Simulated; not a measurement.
Task: LaAlO3 (cubic perovskite, space group No. 221) is relaxed with PBE (plane waves, PAW). What lattice parameters of the conventional cell result?

Result: a = 3.812 Å.

Task: Is it a metal or does it have a gap at this level?

Result: A gap of 3.50 eV, indirect.

Measured, for comparison: a (Å) 3.810 [high temperature; as given in Fedwa El-Mellouhi, Edward N. Brothers, Melissa J. Lucero et al., Physical Review B (2013), arXiv:1211.6371] against 3.812. The calculation is for a static lattice.

Space group Pm-3m (cubic perovskite). This is a known high-temperature phase of the composition, computed here at zero pressure and temperature. The cell was relaxed with PBE under the symmetry of its start; whether a distortion lowers the energy is not shown. Scalar-relativistic: spin–orbit coupling is off unless named, which matters more the heavier the elements.

Potentials: the later of the program's two PAW sets.
